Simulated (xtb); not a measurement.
xtb input (GFN2-xTB):

```bash
xtb mol.xyz --gfn 2 --ohess tight --chrg 0 --uhf 2
```
mol.xyz:
```
6

N     -0.71188984    -0.07025367     0.06700099
C      0.67666051     0.01839562    -0.06575158
O      1.37413390    -0.87653257    -0.11693332
H     -1.04839553    -0.99665416     0.19762170
H     -1.25444183     0.70830785     0.07255246
H      0.96387858     1.07086858    -0.17793872
```

Output:

```
-----------------------------------------------------------
     |                   =====================                   |
     |                           x T B                           |
     |                   =====================                   |
     |                         S. Grimme                         |
     |          Mulliken Center for Theoretical Chemistry        |
     |                    University of Bonn                     |
      -----------------------------------------------------------

   xtb is free software: you can redistribute it and/or modify it under
   the terms of the GNU Lesser General Public License as published by
   the Free Software Foundation, either version 3 of the License, or
   (at your option) any later version.

   xtb is distributed in the hope that it will be useful,
   but WITHOUT ANY WARRANTY; without even the implied warranty of
   MERCHANTABILITY or FITNESS FOR A PARTICULAR PURPOSE.  See the
   GNU Lesser General Public License for more details.

   Cite this work as:
   * C. Bannwarth, E. Caldeweyher, S. Ehlert, A. Hansen, P. Pracht,
     J. Seibert, S. Spicher, S. Grimme, WIREs Comput. Mol. Sci., 2020, 11,
     e01493. DOI: 10.1002/wcms.1493

   for GFN2-xTB:
   * C. Bannwarth, S. Ehlert and S. Grimme., J. Chem. Theory Comput., 2019,
     15, 1652-1671. DOI: 10.1021/acs.jctc.8b01176
   for GFN1-xTB:
   * S. Grimme, C. Bannwarth, P. Shushkov, J. Chem. Theory Comput., 2017,
     13, 1989-2009. DOI: 10.1021/acs.jctc.7b00118
   for GFN0-xTB:
   * P. Pracht, E. Caldeweyher, S. Ehlert, S. Grimme, ChemRxiv, 2019, preprint.
     DOI: 10.26434/chemrxiv.8326202.v1
   for GFN-FF:
   * S. Spicher and S. Grimme, Angew. Chem. Int. Ed., 2020, 59, 15665-15673.
     DOI: 10.1002/anie.202004239

   for ALPB and GBSA implicit solvation:
   * S. Ehlert, M. Stahn, S. Spicher, S. Grimme, J. Chem. Theory Comput.,
     2021, 17, 4250-4261. DOI: 10.1021/acs.jctc.1c00471

   for ddCOSMO and CPCM-X implicit solvation:
   * M. Stahn, S. Ehlert, S. Grimme, J. Phys. Chem. A,
     2023, XX, XXXX-XXXX. DOI: 10.1021/acs.jpca.3c04382

   for DFT-D4:
   * E. Caldeweyher, C. Bannwarth and S. Grimme, J. Chem. Phys., 2017,
     147, 034112. DOI: 10.1063/1.4993215
   * E. Caldeweyher, S. Ehlert, A. Hansen, H. Neugebauer, S. Spicher,
     C. Bannwarth and S. Grimme, J. Chem. Phys., 2019, 150, 154122.
     DOI: 10.1063/1.5090222
   * E. Caldeweyher, J.-M. Mewes, S. Ehlert and S. Grimme, Phys. Chem. Chem. Phys.
     2020, 22, 8499-8512. DOI: 10.1039/D0CP00502A

   for sTDA-xTB:
   * S. Grimme and C. Bannwarth, J. Chem. Phys., 2016, 145, 054103.
     DOI: 10.1063/1.4959605

   in the mass-spec context:
   * V. Asgeirsson, C. Bauer and S. Grimme, Chem. Sci., 2017, 8, 4879.
[...]
   full:       -1.219       4.120       1.803      -1.721      -0.975      -0.584

           -------------------------------------------------
          |                Geometry Summary                 |
           -------------------------------------------------

      molecular mass/u    :       45.0406663
   center of mass at/Å    :        0.4370672      -0.3006550      -0.0553203
  moments of inertia/u·Å² :        0.7413150E+01   0.4915471E+02   0.5490377E+02
rotational constants/cm⁻¹ :        0.2274018E+01   0.3429505E+00   0.3070396E+00

 * 2 selected distances

     #   Z          #   Z                                           value/Å
     1   7 N        4   1 H                                       1.0157843 (max)
     1   7 N        5   1 H                                       1.0136121 (min)

 * 1 distinct bonds (by element types)

   Z      Z             #   av. dist./Å        max./Å        min./Å
   1 H    7 N           2     1.0146982     1.0157843     1.0136121

           -------------------------------------------------
          |               Frequency Printout                |
           -------------------------------------------------
 projected vibrational frequencies (cm⁻¹)
eigval :       -0.00    -0.00     0.00     0.00     0.00     0.00
eigval :      157.46   421.98   633.71   907.57   999.24  1017.31
eigval :     1128.75  1385.68  1473.45  2535.81  3363.80  3417.23
 reduced masses (amu)
   1: 11.91   2: 12.48   3: 15.20   4: 13.34   5: 13.43   6:  6.83   7:  2.70   8: 12.09
   9:  4.62  10:  5.15  11:  2.37  12: 10.70  13:  3.78  14: 13.06  15:  2.22  16:  1.64
  17:  1.50  18:  2.10
 IR intensities (km·mol⁻¹)
   1:  3.52   2:  1.42   3:  7.15   4:  0.72   5:  7.22   6:  7.88   7: 61.09   8:  1.37
   9: 62.12  10:171.54  11:  4.52  12:  5.92  13: 22.09  14: 56.07  15: 39.18  16:  3.81
  17:  7.95  18:  2.17
 Raman intensities (Ä⁴*amu⁻¹)
   1:  0.00   2:  0.00   3:  0.00   4:  0.00   5:  0.00   6:  0.00   7:  0.00   8:  0.00
   9:  0.00  10:  0.00  11:  0.00  12:  0.00  13:  0.00  14:  0.00  15:  0.00  16:  0.00
  17:  0.00  18:  0.00
 output can be read by thermo (or use thermo option).
 writing <g98.out> molden fake output.
 recommended (thermochemical) frequency scaling factor: 1.0
Molecule has no symmetry elements
It seems to be the C1 point group
Note: The following floating-point exceptions are signalling: IEEE_UNDERFLOW_FLAG IEEE_DENORMAL
normal termination of xtb
           -------------------------------------------------
          |             Thermodynamic Functions             |
           -------------------------------------------------

c1  symmetry found (for desy threshold:  0.10E+00) used in thermo

          ...................................................
          :                      SETUP                      :
          :.................................................:
          :  # frequencies                          12      :
          :  # imaginary freq.                       0      :
          :  linear?                             false      :
          :  only rotor calc.                    false      :
          :  symmetry                               c1      :
          :  rotational number                       1      :
          :  scaling factor                  1.0000000      :
          :  rotor cutoff                   50.0000000 cm⁻¹ :
          :  imag. cutoff                  -20.0000000 cm⁻¹ :
          :.................................................:

    mode    ω/cm⁻¹     T·S(HO)/kcal·mol⁻¹    T·S(FR)/kcal·mol⁻¹   T·S(vib)
   ------------------------------------------------------------------------
       1    157.46    -0.76925 ( 98.99%)    -0.71587 (  1.01%)    -0.76872
   ------------------------------------------------------------------------

   temp. (K)  partition function   enthalpy   heat capacity  entropy
                                   cal/mol     cal/K/mol   cal/K/mol   J/K/mol
 298.15  VIB   2.35                  766.170      5.947      4.263
         ROT  0.108E+05              888.752      2.981     21.438
         INT  0.254E+05             1654.923      8.927     25.701
         TR   0.292E+27             1481.254      4.968     37.324
         TOT                        3136.1766    13.8956    63.0250   263.6967

       T/K    H(0)-H(T)+PV         H(T)/Eh          T*S/Eh         G(T)/Eh
   ------------------------------------------------------------------------
    298.15    0.499782E-02    0.447336E-01    0.299452E-01    0.147884E-01
   ------------------------------------------------------------------------

         :::::::::::::::::::::::::::::::::::::::::::::::::::::
         ::                  THERMODYNAMIC                  ::
         :::::::::::::::::::::::::::::::::::::::::::::::::::::
         :: total free energy         -10.454527975993 Eh   ::
         ::.................................................::
         :: total energy              -10.469316355005 Eh   ::
         :: zero point energy           0.039735784424 Eh   ::
         :: G(RRHO) w/o ZPVE           -0.024947405412 Eh   ::
         :: G(RRHO) contrib.            0.014788379012 Eh   ::
         :::::::::::::::::::::::::::::::::::::::::::::::::::::

optimized geometry written to: xtbopt.xyz

           -------------------------------------------------
          | TOTAL ENERGY              -10.469316355005 Eh   |
          | TOTAL ENTHALPY            -10.424582755115 Eh   |
          | TOTAL FREE ENERGY         -10.454527975993 Eh   |
          | GRADIENT NORM               0.000356250149 Eh/α |
          | HOMO-LUMO GAP               8.438355815256 eV   |
           -------------------------------------------------

------------------------------------------------------------------------
------------------------------------------------------------------------
 total:
 SCF:
 ANC optimizer:
 analytical hessian:
```
